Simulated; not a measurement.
MgSiN2 (Pna2₁, No. 33) was calculated with G0W0@PBEsol+SOC (plane waves, hard PAW, contour deformation, complete-basis limit, spin–orbit shift from PBEsol).

Numerical settings: largest k mesh 6×4×6 (not extrapolated in the mesh).

Cell (measured lattice):

Space group Pna2₁ (No. 33); a = 5.271 Å, b = 6.469 Å, c = 4.984 Å, α = β = γ = 90.00°

| atom | site | symmetry | x | y | z |
|---|---|---|---|---|---|
| N | 4a | 1 | 0.0485 | 0.0956 | 0.3472 |
| N | 4a | 1 | 0.1086 | 0.6553 | 0.4102 |
| Si | 4a | 1 | 0.0693 | 0.1249 | 0.0000 |
| Mg | 4a | 1 | 0.4155 | 0.1225 | 0.4866 |

### Question
Estimate the band gap that the calculation returns.

### Answer

- band gap = 5.90 eV

Measured, for comparison: band gap 5.6 ± 0.2 eV (room temperature, not corrected to a static lattice, soft X-ray absorption and emission; as tabulated in Fang (2021), arXiv:2108.07545).

Note: spin–orbit coupling enters as the shift of the gap found with a semilocal functional; cell and atoms aren't relaxed at this level.
